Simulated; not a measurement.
With the unnamed program at the HSE06 level (PAW), KTaO3 in the cubic perovskite structure (Pm-3m) relaxes to a = 3.986 Å. K has 12 nearest neighbours from 2.82 Å (cuboctahedral); Ta has 6 nearest neighbours from 1.99 Å (octahedral).

It is gapped at this level: 3.58 eV (indirect). The valence maximum lies at R and the conduction minimum at Γ.

The bulk modulus is 212 GPa. Bader charges are K +0.84, Ta +3.10, O -1.31 e.

Measured, for comparison: gap (eV) 3.64 [indirect; temperature not stated; as given in Burak Himmetoglu, Anderson Janotti, Journal of Physics Condensed Matter (2016), arXiv:1601.06205] against 3.58 (no spin–orbit coupling); B₀ (GPa) 220 [temperature not stated; as given in S. Tinte, M. G. Stachiotti, C. O. Rodriguez et al., Physical review. B, Condensed matter (1998), arXiv:cond-mat/9809379] against 212. The calculation is for a static lattice.

The cell was relaxed with HSE06 under the symmetry of its start. The run is not spin-polarised. The hybrid was solved on a coarse mesh, the path and, where they were found, the r²SCAN edge points; its band edges are the extreme levels among these. Spin–orbit coupling is left out wherever it is not named.

Potentials: the later of the program's two PAW sets.
